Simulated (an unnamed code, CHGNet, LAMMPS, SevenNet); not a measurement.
**Elastic constant C44 of fcc Al: levels of theory against measurement**

Reference value: 31.6 GPa (measured, 0 K, low-temperature values given for 0 K; zero-point effects included; as tabulated in Li et al. (2021), arXiv:2102.01972).

```tsv
level (code)	value (GPa)	cell (Å³/atom)	difference (%)
Lennard-Jones jacobson2022 (LAMMPS)	211	16.48	+568
CHGNet 0.3.0	6.68	16.53	-79
SevenNet-0	24.1	16.46	-24
LDA (unnamed code)	30.2	15.79	-4.4
PBE (unnamed code)	27.7	16.48	-12.3
PBEsol (unnamed code)	31.0	16.17	-1.9
r²SCAN (unnamed code)	40.4	15.90	+28
```

Once the reference is moved by up to 5.0 % (a margin picked here for doubts on the reference and the settings, and for temperature and zero-point motion) and values within 1.7 % count as equal, the nearest can be PBEsol (-1.9 %) or LDA (-4.4 %). Farthest off among them: Lennard-Jones jacobson2022 (+568 %).

The measured value isn't corrected to a static lattice, so vibrations enter the comparison.  Each level is taken at its own relaxed cell. Cutoffs differ between the levels. The unnamed code's density-functional and Hartree–Fock values are scalar-relativistic unless marked +SOC, with PAW data made under PBE.

Empirical potentials (Lennard-Jones jacobson2022) are fitted to chosen data: where that held the value shown, agreement is built in, and what lay outside the fit can be far off. Machine-learned potentials (CHGNet 0.3.0, SevenNet-0) are trained on DFT data: a solid inside that data is no test of them.

Differences are worked out from the printed values.

The unnamed code is a quantum-chemistry and plane-wave program.
